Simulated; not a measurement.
With DFT-PBE with PAW potentials, GeO2 in the rutile structure (P4_2/mnm) relaxes to a = 4.488 Å, c = 2.905 Å. Ge has 6 nearest neighbours from 1.90 Å (octahedral); O has 3 nearest neighbours from 1.90 Å (trigonal planar). Its formation energy from the elements is -1.56 eV/atom, with no fitted shifts.

The Kohn–Sham gap is 1.22 eV (direct). The valence maximum lies at Γ and the conduction minimum at Γ.

Measured, for comparison: gap (eV) 4.68 [direct (forbidden), UV absorption; temperature not stated; as given in Kelsey A. Mengle, Sieun Chae, Emmanouil Kioupakis, Journal of Applied Physics (2019), arXiv:1905.10301] against 1.22 (no spin–orbit coupling); a (Å) 4.397 [temperature not stated; as given in Shoichiro Saito, Tomoya Ono, Japanese Journal of Applied Physics (2011), arXiv:1008.4998] against 4.488; c (Å) 2.862 [room temperature; as given in Zenji Hiroi, Progress in Solid State Chemistry (2015), arXiv:1503.02262] against 2.905. The calculation is for a static lattice.

The cell was relaxed with PBE under the symmetry of its start. The references are the lowest solids computed at this level, not always the standard phases (solids in place of the gases). Scalar-relativistic: spin–orbit coupling is off unless named, which matters more the heavier the elements.

Potentials: the earlier of the program's two PAW sets.
